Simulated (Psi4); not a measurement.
# U-revPBE/cc-pVTZ run of NS (Mononitrogen monosulfide)

What is the energy change on altering one bond length of NS (Mononitrogen monosulfide) at U-revPBE/cc-pVTZ? 

The results are computed with Psi4 1.11.

4 further runs of the same task are left out: 4 that didn't finish.

**Measured values to compare with.**

NIST CCCBDB quotes, for the gas: dipole moment 1.81 D.

How close the calculation comes is told below.

### Step 1. The structure to begin with

NS has 2 atoms, charge 0, and is taken as a doublet. As SMILES, `[N]=S`. The coordinates come from a PBE0-D4/def2-TZVP relaxation.

Bond lengths: N1–S2 1.486 Å.

### Step 2. Energy and forces at U-revPBE/cc-pVTZ

Contents of job.dat:

```
memory 2200 MB

molecule mol {
  0 2
  N      0.00000000     0.00000000    -0.02120273
  S      0.00000000     0.00000000     2.78621220
  units bohr
  symmetry c1
  no_reorient
  no_com
}

set basis cc-pVTZ
set reference uks
set puream true
set e_convergence 1e-09
set d_convergence 1e-08
set scf_type pk
set dft_radial_points 99
set dft_spherical_points 590
set maxiter 100

result, w = gradient("revpbe", return_wfn=True)
oeprop(w, "QUADRUPOLE", "MULLIKEN_CHARGES", "DIPOLE")
```

Run with:

```console
$ psi4 job.dat job.out -n 1
```

job.out:

```text
[...]
  Running in c1 symmetry.
[...]
  Nuclear repulsion =   39.894352203933032
[...]
  Multiplicity = 2
[...]
  Nalpha       = 12
  Nbeta        = 11
[...]
    Number of basis functions: 64
[...]
   @UKS iter   1:  -452.50055542886992    9.64140e-02   1.30993e-02 ADIIS/DIIS
[...]
   @UKS iter  13:  -452.81986187869921   -6.25278e-13   2.14314e-09 DIIS
[...]
   @S^2 Observed:                7.536065629E-01
[...]
    Orbital Energies [Eh]
    ---------------------
    Alpha Occupied:
       1A    -88.165482     2A    -14.063645     3A     -7.752961
       4A     -5.769620     5A     -5.766074     6A     -5.763962
       7A     -0.868236     8A     -0.547489     9A     -0.360364
      10A     -0.359798    11A     -0.336910    12A     -0.172155
    Alpha Virtual:
      13A     -0.164279    14A      0.018324    15A      0.239350
      16A      0.241034    17A      0.253380    18A      0.270511
      19A      0.272401    20A      0.299274    21A      0.381118
      22A      0.381574    23A      0.394640    24A      0.473012
      25A      0.477220    26A      0.772018    27A      0.807490
[...]
  @UKS Final Energy:  -452.81986187869921
   => Energetics <=
    Nuclear Repulsion Energy =             39.8943522039330318
    One-Electron Energy =                -702.7291060325565013
    Two-Electron Energy =                 242.4203990220413516
    DFT Exchange-Correlation Energy =     -32.4055070721171319
    Empirical Dispersion Energy =           0.0000000000000000
    VV10 Nonlocal Energy =                  0.0000000000000000
    Total Energy =                       -452.8198618786992142
[...]
  -Total Gradient:
     Atom            X                  Y                   Z
    ------   -----------------  -----------------  -----------------
       1        0.000000000000     0.000000000000     0.037632949548
       2        0.000000000000    -0.000000000001    -0.037631158688
[...]
 Multipole Moments:
 ------------------------------------------------------------------------------------
     Multipole            Electronic (a.u.)      Nuclear  (a.u.)        Total (a.u.)
 ------------------------------------------------------------------------------------
 L = 1.  Multiply by 2.5417464519 to convert [e a0] to [Debye]
 Dipole X            :          0.0000000            0.0000000            0.0000000
 Dipole Y            :         -0.0000000            0.0000000           -0.0000000
 Dipole Z            :        -43.7461216           44.4309761            0.6848545
 Magnitude           :                                                    0.6848545
 L = 2.  Multiply by 1.3450342976 to convert [e a0^2] to [Debye ang]
 Quadrupole XX       :        -12.4074217            0.0000000          -12.4074217
 Quadrupole XY       :         -0.0326841            0.0000000           -0.0326841
[...]
  Mulliken Charges: (a.u.)
   Center  Symbol    Alpha    Beta     Spin     Total
       1     N     3.90901  3.30962  0.59938 -0.21863
       2     S     8.09099  7.69038  0.40062  0.21863
   Total alpha = 12.00000, Total beta = 11.00000, Total charge = -0.00000
    Psi4 run time: 0:00:29.28
```

It took 33 s on 1 thread of Intel Xeon at 2.50GHz (Skylake/Cascade Lake), shared host; peak memory 0.63 GiB.

### Step 3. The distorted shape at the same level

Contents of ns.json:

```json
{
  "schema_name": "qcschema_input",
  "schema_version": 1,
  "molecule": {
    "schema_name": "qcschema_molecule",
    "schema_version": 2,
    "symbols": ["N", "S"],
    "geometry": [0.0, 0.0, -3.39016867, 0.0, 0.0, 2.7862122],
    "molecular_charge": 0,
    "molecular_multiplicity": 2,
    "fix_symmetry": "c1",
    "fix_com": true,
    "fix_orientation": true
  },
  "driver": "gradient",
  "model": {
    "method": "revpbe",
    "basis": "cc-pVTZ"
  },
  "keywords": {
    "reference": "uks",
    "puream": true,
    "e_convergence": 1e-09,
    "d_convergence": 1e-08,
    "scf_type": "pk",
    "dft_radial_points": 99,
    "dft_spherical_points": 590,
    "maxiter": 100,
    "scf_properties": ["LOWDIN_CHARGES", "QUADRUPOLE", "MAYER_INDICES"]
  }
}
```

Run with:

```console
$ psi4 --qcschema ns.json -n 1 --memory 2200MB
```

stdout, shortened:

```text
[...]
  Running in c1 symmetry.
[...]
  Nuclear repulsion =   18.133596738505538
[...]
  Multiplicity = 2
[...]
  Nalpha       = 12
  Nbeta        = 11
[...]
    Number of basis functions: 64
[...]
   @UKS iter   1:  -452.06467729038872   -1.33922e-01   1.63500e-02 DIIS/ADIIS
[...]
   @UKS iter  77:  -452.63570728955096   -3.75167e-12   6.26369e-09 DIIS
[...]
   @S^2 Observed:                2.660916735E+00
[...]
  @UKS Final Energy:  -452.63570728955096
   => Energetics <=
    Nuclear Repulsion Energy =             18.1335967385055383
    One-Electron Energy =                -659.5382030036046217
    Two-Electron Energy =                 221.0606340185218812
    DFT Exchange-Correlation Energy =     -32.2917350429737837
    Empirical Dispersion Energy =           0.0000000000000000
    VV10 Nonlocal Energy =                  0.0000000000000000
    Total Energy =                       -452.6357072895509646
[...]
 Multipole Moments:
 ------------------------------------------------------------------------------------
     Multipole            Electronic (a.u.)      Nuclear  (a.u.)        Total (a.u.)
 ------------------------------------------------------------------------------------
 L = 1.  Multiply by 2.5417464519 to convert [e a0] to [Debye]
 Dipole X            :          0.0000000            0.0000000            0.0000000
 Dipole Y            :         -0.0000000            0.0000000           -0.0000000
 Dipole Z            :        -20.9105926           20.8482145           -0.0623781
 Magnitude           :                                                    0.0623781
 L = 2.  Multiply by 1.3450342976 to convert [e a0^2] to [Debye ang]
 Quadrupole XX       :        -13.2164543            0.0000000          -13.2164543
 Quadrupole XY       :         -0.5931511            0.0000000           -0.5931511
[...]
  -Total Gradient:
     Atom            X                  Y                   Z
    ------   -----------------  -----------------  -----------------
       1       -0.000000000374    -0.000000001079    -0.004628873558
       2        0.000000000374     0.000000001079     0.004629095153
[...]
```

The result, in JSON:

```text
{
 "driver": "gradient",
 "model": {
  "method": "revpbe",
  "basis": "cc-pVTZ"
 },
 "success": true,
 "return_result": [-3.7389006064644914e-10, -1.0791355440447073e-09, -0.004628873558321008, 3.7350483188871153e-10, 1.078677769012362e-09, 0.004629095152785388],
 "properties": {
  "calcinfo_nbasis": 64,
  "calcinfo_nmo": 64,
  "calcinfo_nalpha": 12,
  "calcinfo_nbeta": 11,
  "calcinfo_natom": 2,
  "nuclear_repulsion_energy": 18.13359673850554,
  "return_energy": -452.63570728955096,
  "return_gradient": [-3.7389006064644914e-10, -1.0791355440447073e-09, -0.004628873558321008, 3.7350483188871153e-10, 1.078677769012362e-09, 0.004629095152785388],
  "scf_one_electron_energy": -659.5382030036046,
  "scf_two_electron_energy": 221.06063401852188,
  "scf_xc_energy": -32.291735042973784,
  "scf_dipole_moment": [3.589684263481872e-08, -3.27923536440097e-10, -0.062378131011978866],
  "scf_total_energy": -452.63570728955096,
  "scf_total_gradient": [-3.7389006064644914e-10, -1.0791355440447073e-09, -0.004628873558321008, 3.7350483188871153e-10, 1.078677769012362e-09, 0.004629095152785388],
  "scf_iterations": 77
 }
}
```

It took 69 s on 1 thread of Intel Xeon at 2.50GHz (Skylake/Cascade Lake), shared host; peak memory 0.61 GiB.

### Step 4. Results

Level: U-revPBE/cc-pVTZ.

| quantity | value |
| --- | --- |
| first shape: total energy | -452.81986 Eh |
| first shape: dipole moment | 1.74 D |
| first shape: HOMO energy (highest over α and β) | -4.68 eV |
| first shape: LUMO energy (lowest over α and β) | -4.47 eV |
| first shape: ⟨S²⟩ | 0.754 |
| first shape: largest force on an atom | 1.935 eV/Å |
| distorted shape: total energy | -452.63571 Eh |
| distorted shape: dipole moment | 0.16 D |
| distorted shape: HOMO energy (highest over α and β) | -6.02 eV |
| distorted shape: LUMO energy (lowest over α and β) | -5.43 eV |
| distorted shape: ⟨S²⟩ | 2.661 |
| distorted shape: largest force on an atom | 0.238 eV/Å |
| energy change with the N1–S2 bond stretched from 1.486 to 3.268 Å | 5.011 eV |

**Reading.** With the N1–S2 bond stretched from 1.486 to 3.268 Å the energy rises by 5.01 eV (116 kcal/mol). The first shape isn't relaxed at this level, so the change isn't measured from a minimum. The largest force (first shape) is 1.94 eV/Å: the shape isn't a stationary point for this species at this level. The measured dipole moment is 1.81 D (NIST CCCBDB); the computed value is 0.07 D (4 %) too low. ⟨S²⟩ (distorted shape) is 2.66 where a pure doublet has 0.75: the reference is spin-contaminated.
